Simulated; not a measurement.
# AlSi (quartet): correlated methods under varied settings at distance Si1–Al2 = 3.288 Å

What do other methods and options give for AlSi (quartet) at this geometry, and how long do they take?

Method: the settings change from run to run; program: unnamed code, Gaussian basis.

23 further runs of the same task are left out: 19 that didn't finish, 4 set aside as unsound or not needed.

## Step 1: The geometry

The geometry derives from a PBE0/def2-TZVP stationary point (not a proven minimum). One bond is set to the value named and the two fragments are kept rigid.

2 atoms, charge 0, spin multiplicity 4.

Atoms are counted from 1 here; the program's logs count them from 0.

No contacts short enough for the rule that draws bonds.

## Step 2: CASSCF(3,4)/def2-SVP

in.yaml reads:

```yaml
crystal:
  periodic: [false, false, false]
  atoms:
    - {symbol: Si, position_ang: [0.000000, 0.000000, 0.000000]}
    - {symbol: Al, position_ang: [0.000000, 0.000000, 3.288000]}
basis:
  gaussian: {orbitals: def2-SVP}
magnetization: {spin_polarized: false, initial_magnetization: 3}
correlation: {active_space: {window: {electrons: 3, orbitals: 4}}}
output: {forces: true}
```

Started as:

```
> dft run in.yaml --threads 1 --pin off --events-out ev --progress --plain --max-ram 2393MiB
```

Standard output:

```text
Functional definition: HF
  name "HF"
  cite "Fock, Z. Phys. 61, 126 (1930) doi:10.1007/BF01340294"
  parent pbe
  exchange = exact_x
  correlation = 0
324 factors; integrals over basis functions are off by at most 6.6e-4 eV
mean field evaluation 1: about -14436.9841 eV, gradient 5.3e0 eV
mean field evaluation 2: about -14436.9906 eV, gradient 5.3e0 eV
mean field evaluation 4: about -14437.4364 eV, gradient 1.9e0 eV
mean field evaluation 8: about -14437.5191 eV, gradient 2.6e-1 eV
mean field evaluation 16: about -14434.7255 eV, gradient 9.9e0 eV
mean field evaluation 32: about -14437.3318 eV, gradient 1.2e0 eV
mean field evaluation 64: about -14436.5697 eV, gradient 6.7e-1 eV
mean field evaluation 96: about -14437.2845 eV, gradient 1.4e0 eV
mean field evaluation 128: about -14437.5149 eV, gradient 4.8e-1 eV
mean field evaluation 160: about -14436.5773 eV, gradient 4.5e-5 eV
mean field -14437.52528674 eV, -530.5692681815 hartree, gradient 2.4e-6 eV, S^2 3.750000; 15 other end points of the search recorded, 0 dependent functions left out
reference -14437.52528674 eV, -530.5692681815 hartree; 15, 12 occupied and 21, 24 virtual orbitals, 324 factors
state -14437.52528674 eV, -530.5692681815 hartree
the calculation of the forces begins
Total energy: -14437.52528674 eV, -530.5692681815 hartree
Atom 0 at     0.000000     0.000000     0.000000 Å, force     0.000000    -0.000000     1.169825 eV/Å
Atom 1 at     0.000000     0.000000     3.288000 Å, force    -0.000000     0.000000    -1.169825 eV/Å
Dipole moment:    -0.000000     0.000000     0.989637 e Å
```

It took 1.2 s on 1 thread of Arm Neoverse V1, shared host.

From the report: 4 determinants; active occupations 1.00, 1.00, 1.00, 0.00. With so small a space the active step adds no correlation: the energy is the mean field's.

## Step 3: CCSD/def2-SVP

in.yaml reads:

```yaml
crystal:
  periodic: [false, false, false]
  atoms:
    - {symbol: Si, position_ang: [0.000000, 0.000000, 0.000000]}
    - {symbol: Al, position_ang: [0.000000, 0.000000, 3.288000]}
basis:
  gaussian: {orbitals: def2-SVP}
magnetization: {spin_polarized: true, initial_magnetization: 3}
hamiltonian: {xc: {name: PBE}, pseudopotentials: {relativity: scalar}}
correlation: {method: ccsd, electrons: outside_noble_gas}
scf: {lower_state_search: light}
```

The command is unchanged.

Standard output, cut to the lines that bear on the results:

```text
Functional definition: PBE
  name "PBE"
  cite "Perdew, Burke & Ernzerhof, Phys. Rev. Lett. 77, 3865 (1996) doi:10.1103/PhysRevLett.77.3865"
  parent pbe
[...]
324 factors; integrals over basis functions are off by at most 6.6e-4 eV
[...]
mean field -14483.90474189 eV, -532.2736817214 hartree, gradient 5.9e-6 eV, S^2 3.751045; 12 other end points of the search recorded, 0 dependent functions left out
10 core orbitals not correlated: weight in the atoms' cores, before any rotation towards them, 1.000 or more for the frozen orbitals, at most 0.000 for the correlated occupied ones
reference -14462.57404423 eV, -531.4897930408 hartree; 5, 2 occupied and 21, 24 virtual orbitals, 324 factors
second order -2.83520367 eV of doubles, -0.28861276 eV of singles
cycle   1  -3.39319240 eV  change   -2.9e-1 eV  update   1.1e-1
[...]
cycle  13  -3.67077245 eV  change    7.3e-7 eV  update   3.4e-6
Total energy: -14466.24481668 eV, -531.6246914402 hartree
Relativity: scalar
```

It took 5.5 s on 1 thread of Arm Neoverse V1, shared host.

From the report: ⟨S²⟩ of the determinant 3.751 (pure quartet: 3.75); correlation -3.6708 eV; T1 0.052; largest double amplitude 0.08. The orbitals are Kohn-Sham ones, so correlation energy and T1 don't compare with those on Hartree-Fock orbitals.

## Step 4: MRCISD+Q(11,8)/STO-3G

in.yaml reads:

```yaml
crystal:
  periodic: [false, false, false]
  atoms:
    - {symbol: Si, position_ang: [0.000000, 0.000000, 0.000000]}
    - {symbol: Al, position_ang: [0.000000, 0.000000, 3.288000]}
basis:
  gaussian: {orbitals: STO-3G}
magnetization: {spin_polarized: false, initial_magnetization: 3}
correlation: {method: fic_mrcisd_q, electrons: all, active_space: {window: {electrons: 11, orbitals: 8}}}
```

The command is unchanged.

Standard output, cut to the lines that bear on the results:

```text
Functional definition: HF
  name "HF"
  cite "Fock, Z. Phys. 61, 126 (1930) doi:10.1007/BF01340294"
  parent pbe
[...]
181 factors; integrals over basis functions are off by at most 6.6e-5 eV
[...]
mean field -14268.54226418 eV, -524.3592566435 hartree, gradient 9.4e-6 eV, S^2 3.750000; 15 other end points of the search recorded, 0 dependent functions left out
reference -14268.54226418 eV, -524.3592566435 hartree; 15, 12 occupied and 3, 6 virtual orbitals, 181 factors
state -14269.01543640 eV, -524.3766454016 hartree
contracted CI cycle   1: correlation 0.00000000 eV, 0.0000000000 hartree, residual 6.78e0 eV
contracted CI cycle   2: correlation -0.74051034 eV, -0.0272132532 hartree, residual 3.56e0 eV
contracted CI cycle   3: correlation -0.89467965 eV, -0.0328788708 hartree, residual 7.49e-1 eV
contracted CI cycle   4: correlation -0.90955905 eV, -0.0334256786 hartree, residual 4.23e-1 eV
[...]
contracted CI cycle   7: correlation -0.92565025 eV, -0.0340170193 hartree, residual 1.46e-1 eV
contracted CI cycle   8: correlation -0.92590292 eV, -0.0340263048 hartree, residual 5.56e-2 eV
contracted CI cycle   9: correlation -0.92593962 eV, -0.0340276534 hartree, residual 1.92e-2 eV
contracted CI cycle  10: correlation -0.92594551 eV, -0.0340278698 hartree, residual 9.20e-3 eV
contracted CI cycle  11: correlation -0.92594652 eV, -0.0340279068 hartree, residual 2.92e-3 eV
contracted CI cycle  12: correlation -0.92594660 eV, -0.0340279099 hartree, residual 9.47e-4 eV
state -14268.94883652 eV, -524.3741979014 hartree; corrected -14269.93042340 eV, -524.4102705536 hartree
state -14269.01543640 eV, -524.3766454016 hartree; corrected -14270.00521071 eV, -524.4130189368 hartree
the orbitals are reached from a further start. From the first start the search ends at -14268.94883652 eV, -524.3741979014 hartree
WARN: 1 active orbitals are nearly empty or full. The corrections depend on them more than the energy does, and are more stable in an active space without them
Total energy: -14270.00521071 eV, -524.4130189368 hartree
```

Run time: 6.5 s. Hardware: 1 thread of Arm Neoverse V1, shared host.

From the report: 280 determinants; active occupations 2.00, 2.00, 1.99, 1.97, 1.00, 1.00, 1.00, 0.04. The report marks this result as in doubt.

## Step 5: MP2 on UHF/cc-pVDZ

in.yaml reads:

```yaml
crystal:
  periodic: [false, false, false]
  atoms:
    - {symbol: Si, position_ang: [0.000000, 0.000000, 0.000000]}
    - {symbol: Al, position_ang: [0.000000, 0.000000, 3.288000]}
basis:
  gaussian: {orbitals: cc-pVDZ}
magnetization: {spin_polarized: true, initial_magnetization: 3}
correlation: {method: mp2, electrons: outside_noble_gas}
```

Same command.

Standard output, cut to the lines that bear on the results:

```text
Functional definition: HF
  name "HF"
  cite "Fock, Z. Phys. 61, 126 (1930) doi:10.1007/BF01340294"
  parent pbe
[...]
367 factors; integrals over basis functions are off by at most 8.3e-4 eV
[...]
mean field -14442.55431902 eV, -530.7540817090 hartree, gradient 2.8e-6 eV, S^2 3.777395; 15 other end points of the search recorded, 0 dependent functions left out
10 core orbitals not correlated: weight in the atoms' cores, before any rotation towards them, 1.000 or more for the frozen orbitals, at most 0.000 for the correlated occupied ones
reference -14442.55431902 eV, -530.7540817090 hartree; 5, 2 occupied and 21, 24 virtual orbitals, 367 factors
second order -2.40353595 eV of doubles, -0.00000000 eV of singles
Total energy: -14444.95785497 eV, -530.8424100260 hartree
```

Run time: 1.1 s. Hardware: 1 thread of Arm Neoverse V1, shared host.

From the report: ⟨S²⟩ of the determinant 3.777 (pure quartet: 3.75).

## Step 6: The runs in one table

Where basis and cores are those of an earlier FCI/cc-pVDZ run (-14446.1065 eV), and the state is the same kind, the miss against it is given. † marks a result that the program doubts.

| level | correlated | functions | energy (eV) | from FCI (meV) | time |
| --- | --- | --- | --- | --- | --- |
| CASSCF(3,4)/def2-SVP |  | 36 | -14437.5253 |  | 1.2 s |
| CCSD/def2-SVP (on PBE orbitals, relativity set) | outside noble gas | 36 | -14466.2448 |  | 5.5 s |
| MRCISD+Q(11,8)/STO-3G † | all | 18 | -14270.0052 |  | 6.5 s |
| MP2 on UHF/cc-pVDZ | outside noble gas | 36 | -14444.9579 | 1148.7 | 1.1 s |

## Step 7: Outcome

| quantity | value |
| --- | --- |
| runs | 4 |
| quickest | MP2 on UHF/cc-pVDZ, 1.1 s |
| slowest | MRCISD+Q(11,8)/STO-3G †, 6.5 s |

In words: Total energies in different bases, with other cores or another treatment of relativity can't be set against each other. MRCISD+Q(11,8)/STO-3G † took 6 times as long as MP2 on UHF/cc-pVDZ; the jobs differ in more than the method.
